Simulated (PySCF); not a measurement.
**M06-2X/def2-SVP run of COF2 (carbonyl fluoride)**

We compute the charge distribution of COF2 (carbonyl fluoride). The job is set up through a Python script.

The results are computed with PySCF 2.14.0.

4 further runs of the same task are left out: 4 set aside as unsound or not needed.

**Measured values to compare with.**

NIST CCCBDB quotes, for the gas: dipole moment 0.95 D.

How close the calculation comes is told below.

## 1. Starting point

COF2 has 4 atoms, charge 0, and is taken as a singlet. SMILES: `O=C(F)F`. Geometry: relaxed at PBE0-D4/def2-TZVP.

Bond lengths: O1–C2 1.169 Å, C2–F3 1.309 Å, C2–F4 1.309 Å. Angles: O1–C2–F3 126.1°, O1–C2–F4 126.1°, F3–C2–F4 107.8°.

## 2. Energy and one-electron properties at M06-2X/def2-SVP

The input, calc.py:

```python
# O=C(F)F
import numpy
from pyscf import gto, scf, dft, lo

mol = gto.Mole()
mol.atom = '''
O     -2.348287    -0.297443     0.290848
C     -0.173534    -0.021978     0.021486
F      1.597745    -1.562180     0.802510
F      0.924057     1.881600    -1.114863
'''
mol.charge = 0
mol.basis = 'def2-svp'
mol.max_memory = 1860
mol.unit = 'bohr'
mol.verbose = 4
mol.build()

mf = dft.RKS(mol, xc='m06-2x')
mf.grids.level = 4
mf.conv_tol = 1e-10
mf.kernel()
if not mf.converged:
    mf = mf.newton().run(mf.mo_coeff, mf.mo_occ)

e_final = mf.e_tot
print(f'total energy: {e_final:.8f} hartree')
dip = mf.dip_moment()
pop, q = mf.mulliken_pop()
quad = mf.quad_moment()
occ = mf.mo_coeff[:, mf.mo_occ > 0]
iaos = lo.vec_lowdin(lo.iao.iao(mol, occ), mf.get_ovlp())
c = iaos.T @ mf.get_ovlp() @ occ
pop_iao, q_iao = scf.hf.mulliken_pop(lo.iao.reference_mol(mol), (c * mf.mo_occ[mf.mo_occ > 0]) @ c.T, numpy.eye(c.shape[0]), verbose=0)
print('IAO charges', numpy.round(q_iao, 4))
```

Started as:

```
$ OMP_NUM_THREADS=1 python calc.py
```

Standard output:

```text
PySCF version 2.14.0

[INPUT] num. atoms = 4
[INPUT] num. electrons = 32
[INPUT] charge = 0
[INPUT] spin (= nelec alpha-beta = 2S) = 0
[INPUT] symmetry False subgroup None
[INPUT] Mole.unit = bohr
[INPUT] Symbol           X                Y                Z      unit          X                Y                Z       unit  Magmom
[INPUT]  1 O     -1.242659965100  -0.157400057148   0.153910133442 AA   -2.348287000000  -0.297443000000   0.290848000000 Bohr   0.0
[INPUT]  2 C     -0.091830238120  -0.011630256742   0.011369901554 AA   -0.173534000000  -0.021978000000   0.021486000000 Bohr   0.0
[INPUT]  3 F      0.845490242861  -0.826670055355   0.424670003535 AA    1.597745000000  -1.562180000000   0.802510000000 Bohr   0.0
[INPUT]  4 F      0.488989905991   0.995699840067  -0.589960092898 AA    0.924057000000   1.881600000000  -1.114863000000 Bohr   0.0

[... 61 lines left out ...]
converged SCF energy = -312.671410256582
total energy: -312.67141026 hartree
Dipole moment(X, Y, Z, Debye):  1.01228,  0.12828, -0.12540
[... 64 lines left out ...]
IAO charges [-0.3828  0.8678 -0.2425 -0.2425]
```

It took 8.1 s on 1 thread of Arm Neoverse V1, shared host; peak memory 0.3 GiB.

Atomic charges (e):

```csv
atom,Mulliken,IAO
O1,-0.174,-0.383
C2,+0.489,+0.868
F3,-0.157,-0.242
F4,-0.157,-0.242
```

## 3. Summary of results

Level: M06-2X/def2-SVP.

| quantity | value |
| --- | --- |
| total energy | -312.67141 Eh |
| dipole moment | 1.03 D |
| HOMO energy | -12.08 eV |
| LUMO energy | 0.97 eV |
| HOMO–LUMO gap | 13.05 eV |

Mulliken charges run from -0.17 on O1 to +0.49 on C2. The measured dipole moment is 0.95 D (NIST CCCBDB); the computed value is 0.08 D (8 %) too high.
